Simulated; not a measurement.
In the unnamed program at the r²SCAN level (PAW), CaSe in the rock salt structure (Fm-3m) relaxes to a = 5.935 Å. Ca has 6 nearest neighbours from 2.97 Å (octahedral); Se has 6 nearest neighbours from 2.97 Å (octahedral). Against the elements it lies at -2.32 eV/atom, with no fitted shifts.

The Kohn–Sham gap is 2.52 eV (indirect). The valence maximum lies at Γ and the conduction minimum at X (3 equivalent valleys). HSE06 on the same cell gives 3.00 eV. Gap from r²SCAN with spin–orbit coupling: 2.39 eV. Electrons at the band edge weigh 0.29, 0.29, 1.4 mₑ (principal values).

The bulk modulus is 52.0 GPa. The relaxed-ion elastic constants in GPa are C11 = 116, C12 = 19.9, C44 = 29.8. The elastic constants imply a Debye temperature near 343 K. Perturbation theory gives ε∞ = 5.08. Letting the ions move raises it to ε0 = 11.1. Born charges are Ca +2.33, Se -2.33 e. The phonon dispersion is stable (no imaginary branch). Without the LO–TO term the highest mode at Γ lies at 180 cm⁻¹. Bader charges are Ca +1.51, Se -1.51 e.

Measured, for comparison: gap (eV) 3.85 [indirect; temperature not stated; as given in arXiv:2211.14644] against 2.52 (2.39 with spin–orbit coupling); HSE06 3.00; a (Å) 5.916 [room temperature; as given in M J Lucero, T M Henderson, G E Scuseria, Journal of Physics Condensed Matter (2012), arXiv:1111.4515] against 5.935; B₀ (GPa) 51.0 [temperature not stated; as given in S. C. Rakesh Roshan, N. Yedukondalu, Rajmohan Muthaiah et al., ACS Applied Energy Materials (2021), arXiv:2110.13857] against 52.0. The calculation is for a static lattice.

Symmetry was held in the r²SCAN relaxation. The references are the lowest solids computed at this level, not always the standard phases. Scalar-relativistic: spin–orbit coupling is off unless named, which matters more the heavier the elements.

Potentials: the later of the program's two PAW sets.
